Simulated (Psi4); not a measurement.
# DSD-PBEP86/def2-TZVPP (density fitting for correlation) run of HNCO (isocyanic acid)

What is the energy change on altering one bond length of HNCO (isocyanic acid) at DSD-PBEP86/def2-TZVPP (density fitting for correlation)? 

The calculation is run with Psi4 1.11.

**Experimental background.**

Double ionization of gaseous HNCO, studied in an effusive jet by photoelectron–photoelectron coincidence at a photon energy of 40.8 eV, sets in at 32.2 ± 0.2 eV and peaks at 32.8 ± 0.3 eV [1]. The peak is reported as the vertical energy, and is therefore the figure to set beside a calculation at the neutral geometry. With the help of a calculation, the band is assigned to the ³A″ ground state of HNCO²⁺, formed by removing one electron each from the 2a″ and 9a′ orbitals [1]. The vertical triple ionization energy is 65 ± 1 eV, derived from spectral onsets in multi-electron coincidence measurements involving C 1s hole and core–valence states [1].

Infrared bands of the monomer isolated in solid argon at 10 K lie at 3511.5 cm⁻¹ (N–H stretch, in a region containing a Fermi resonance doublet), 770.0 cm⁻¹ (HNC bend) and 573.5 cm⁻¹ (NCO bend) [4]. The antisymmetric NCO stretch is at 2259.0 cm⁻¹ [3][4]. For the N–H stretch, anharmonicity places the observed fundamental well below the harmonic frequency, and the argon matrix lowers it by roughly a further 30 cm⁻¹ from the gas-phase position.

A pure HNCO multilayer on gold at 17 K, examined by reflection–absorption infrared spectroscopy, absorbs at 2240 cm⁻¹ (N=C=O asymmetric stretch) and at 3231, 3362 and 3554 cm⁻¹, all three assigned to N–H stretching [2]. These bands belong to the molecular solid and not to the free molecule; hydrogen bonding probably accounts for the two lower N–H positions. The 3554 cm⁻¹ band lies above that of the argon-isolated monomer, which is unusual for a hydrogen-bonded N–H stretch and makes its assignment doubtful.

Sources

[1] "Double and triple ionization of isocyanic acid" (2019, arXiv:1908.11441)
[2] "Hydrogenation at low temperatures does not always lead to saturation: the case of HNCO" (2015, arXiv:1502.03282)
[3] "Structure and IR Spectroscopic Properties of HNCO Complexes with SO2 Isolated in Solid Argon" (2021, doi:10.3390/molecules26216441)
[4] "Experimental FTIR-MI and Theoretical Studies of Isocyanic Acid Aggregates" (2023, doi:10.3390/molecules28031430)

This is context; the session makes no direct comparison.

## 1. The molecule

HNCO has 4 atoms, charge 0, and is taken as a singlet. SMILES: `N=C=O`. The shape is that of a PBE0-D4/def2-TZVP optimisation.

Bond lengths: N1–C2 1.208 Å, C2–O3 1.161 Å, N1–H4 1.004 Å. Angles: N1–C2–O3 173.0°, C2–N1–H4 125.4°.

## 2. The energy at DSD-PBEP86/def2-TZVPP (density fitting for correlation)

Contents of job.json:

```json
{
 "schema_name": "qcschema_input",
 "schema_version": 1,
 "molecule": {
  "schema_name": "qcschema_molecule",
  "schema_version": 2,
  "symbols": ["N", "C", "O", "H"],
  "geometry": [0.95431169, -0.73850497, -0.79859826, -0.87362039, 0.30386796, 0.08768329, -2.76240165, 1.2192513, 0.724521, 2.68152137, -0.78461429, -0.01360603],
  "molecular_charge": 0,
  "molecular_multiplicity": 1,
  "fix_symmetry": "c1"
 },
 "driver": "energy",
 "model": {
  "method": "dsd-pbep86",
  "basis": "def2-TZVPP"
 },
 "keywords": {
  "reference": "rks",
  "puream": true,
  "e_convergence": 1e-09,
  "d_convergence": 1e-08,
  "scf_type": "pk",
  "dft_radial_points": 99,
  "dft_spherical_points": 590,
  "num_frozen_docc": 3
 }
}
```

The run is started by

```console
$ psi4 --qcschema job.json -n 1 --memory 1600MB
```

stdout:

```text
[...]
  Running in c1 symmetry.
[...]
  Nuclear repulsion =   59.480594072200560
[...]
  Multiplicity = 1
[...]
  Nalpha       = 11
  Nbeta        = 11
[...]
    Number of basis functions: 107
[...]
   @RKS iter   1:  -168.08463561462958   -6.09219e-01   5.00737e-03 DIIS/ADIIS
[...]
   @RKS iter  12:  -168.18654255915843   -2.95586e-12   2.77849e-09 DIIS
[...]
    Orbital Energies [Eh]
    ---------------------
    Doubly Occupied:
       1A    -20.120847     2A    -15.155281     3A    -11.026500
       4A     -1.361424     5A     -1.162438     6A     -0.749853
       7A     -0.663673     8A     -0.601265     9A     -0.592705
      10A     -0.438217    11A     -0.409312
[...]
  @RKS Final Energy:  -168.18654255915843
   => Energetics <=
    Nuclear Repulsion Energy =             59.4805940722005602
    One-Electron Energy =                -346.4430028316107268
    Two-Electron Energy =                 124.8268920986986075
    DFT Exchange-Correlation Energy =      -6.0510258984468726
    Empirical Dispersion Energy =           0.0000000000000000
    VV10 Nonlocal Energy =                  0.0000000000000000
    Total Energy =                       -168.1865425591584255
[...]
 Multipole Moments:
 ------------------------------------------------------------------------------------
     Multipole            Electronic (a.u.)      Nuclear  (a.u.)        Total (a.u.)
 ------------------------------------------------------------------------------------
 L = 1.  Multiply by 2.5417464519 to convert [e a0] to [Debye]
 Dipole X            :         -0.9295269            1.7679693            0.8384424
 Dipole Y            :          0.4420365           -0.5238936           -0.0818571
 Dipole Z            :          0.2985098           -0.0203745            0.2781354
 Magnitude           :                                                    0.8871559
[...]
```

The result, in JSON:

```text
{
 "driver": "energy",
 "model": {
  "method": "dsd-pbep86",
  "basis": "def2-TZVPP"
 },
 "success": true,
 "return_result": -168.48989800246716,
 "properties": {
  "calcinfo_nbasis": 107,
  "calcinfo_nmo": 107,
  "calcinfo_nalpha": 11,
  "calcinfo_nbeta": 11,
  "calcinfo_natom": 4,
  "nuclear_repulsion_energy": 59.48059407220056,
  "return_energy": -168.48989800246716,
  "scf_one_electron_energy": -346.4430028316107,
  "scf_two_electron_energy": 124.82689209869861,
  "scf_xc_energy": -6.0510258984468726,
  "scf_dipole_moment": [0.8384424009188226, -0.0818571032985862, 0.27813535792729893],
  "scf_total_energy": -168.18654255915843,
  "scf_iterations": 12
 }
}
```

Wall time 21 s (1 thread of Intel Xeon Platinum 8259CL at 2.50GHz (Skylake/Cascade Lake), shared host); peak memory 0.59 GiB.

## 3. The distorted shape

Contents of chno.xyz:

```xyz
4
CHNO
N     -0.591815    -0.361520    -0.921087
C     -1.559115     0.190080    -0.452087
O     -2.558615     0.674480    -0.115087
H      1.419000    -0.415200    -0.007200
```

Contents of run_ase.py:

```python
import numpy as np
from ase.calculators.psi4 import Psi4
from ase.io import read

mol = read('chno.xyz')
calc = Psi4(atoms=mol, method='dsd-pbep86', basis='def2-TZVPP', memory='1600MB', num_threads=1, charge=0, multiplicity=1, label='calc')
calc.psi4.set_options({'puream': True, 'e_convergence': 1e-09, 'd_convergence': 1e-08, 'scf_type': 'pk', 'dft_radial_points': 99, 'dft_spherical_points': 590, 'num_frozen_docc': 3})
mol.calc = calc

print(f'energy: {mol.get_potential_energy():.6f} eV')
```

The run is started by

```console
$ python run_ase.py
```

calc.dat:

```text
[...]
  Running in c1 symmetry.
[...]
  Nuclear repulsion =   56.547364732361487
[...]
  Multiplicity = 1
[...]
  Nalpha       = 11
  Nbeta        = 11
[...]
    Number of basis functions: 107
[...]
   @RKS iter   1:  -167.73645672406118   -6.14496e-01   5.68963e-03 DIIS/ADIIS
[...]
   @RKS iter  13:  -167.96255734537979   -1.13403e-11   8.88949e-09 DIIS
[...]
    Orbital Energies [Eh]
    ---------------------
    Doubly Occupied:
       1A    -20.124668     2A    -15.179517     3A    -11.005818
       4A     -1.359321     5A     -1.129859     6A     -0.675674
       7A     -0.597364     8A     -0.582494     9A     -0.545356
      10A     -0.397238    11A     -0.377267
[...]
  @RKS Final Energy:  -167.96255734537979
   => Energetics <=
    Nuclear Repulsion Energy =             56.5473647323614870
    One-Electron Energy =                -340.7843512075922945
    Two-Electron Energy =                 122.2646858624968189
    DFT Exchange-Correlation Energy =      -5.9902567326457907
    Empirical Dispersion Energy =           0.0000000000000000
    VV10 Nonlocal Energy =                  0.0000000000000000
    Total Energy =                       -167.9625573453797927
[...]
 Multipole Moments:
 ------------------------------------------------------------------------------------
     Multipole            Electronic (a.u.)      Nuclear  (a.u.)        Total (a.u.)
 ------------------------------------------------------------------------------------
 L = 1.  Multiply by 2.5417464519 to convert [e a0] to [Debye]
 Dipole X            :         -1.6129668            2.7720549            1.1590881
 Dipole Y            :          0.4832485           -0.5506981           -0.0674496
 Dipole Z            :          0.0276103            0.4359683            0.4635786
 Magnitude           :                                                    1.2501759
[...]
```

On the terminal:

```text
energy: -4579.458144 eV
```

Run time: 24 s. Hardware: 1 thread of Intel Xeon Platinum 8259CL at 2.50GHz (Skylake/Cascade Lake), shared host; peak memory 0.62 GiB.

## 4. What came out

At DSD-PBEP86/def2-TZVPP (density fitting for correlation), 3 core orbitals frozen:

```
                                                         quantity          value
                                        first shape: total energy  -168.48990 Eh
                   first shape: HOMO energy (SCF part's orbitals)      -11.14 eV
                   first shape: LUMO energy (SCF part's orbitals)        2.35 eV
                 first shape: HOMO–LUMO gap (SCF part's orbitals)       13.48 eV
                                    distorted shape: total energy  -168.29198 Eh
               distorted shape: HOMO energy (SCF part's orbitals)      -10.27 eV
               distorted shape: LUMO energy (SCF part's orbitals)       -4.14 eV
             distorted shape: HOMO–LUMO gap (SCF part's orbitals)        6.13 eV
energy change with the N1–H4 bond stretched from 1.004 to 2.209 Å       5.386 eV
```

With the N1–H4 bond stretched from 1.004 to 2.209 Å the energy rises by 5.39 eV (124 kcal/mol). The first shape isn't relaxed at this level, so the change isn't measured from a minimum. A restricted reference can't describe the breaking bond well at this length.
